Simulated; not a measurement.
ZrS2 (CdI2 type, P-3m1), plane-wave PAW PBE+D3(BJ), all energies at zero smearing, with the estimated change up to a 700 eV cutoff added, with one set of potentials and settings (totals compare only within such a set). Cell of 3 atoms (1 Zr, 2 S): -5993.670 eV.

```
element              reference phase  E (eV/atom)
-------  ---------------------------  -----------
Zr       P6/mmm, 3 atoms in the cell   -4184.3807
S         Fddd, 32 atoms in the cell    -902.2562
```

Formation energy per atom, worked out: (-5993.670 − 1×(-4184.3807) − 2×(-902.2562))/3 = -1.592 eV/atom (-154 kJ per mol of atoms), at 0 K, without zero-point energy or fitted corrections.

Measured, for comparison: ΔH_f (eV/atom) -1.96 [room temperature; 298 K; as given in Yubo Zhang, Daniil A. Kitchaev, Julia Yang et al., npj Computational Materials (2018), doi:10.1038/s41524-018-0065-z] against -1.59. The calculation is for a static lattice.

Symmetry was held in the PBE+D3(BJ) relaxation. No spin polarisation was allowed. The references are the lowest solids computed at this level, not always the standard phases.

Potentials: the later of the program's two PAW sets.
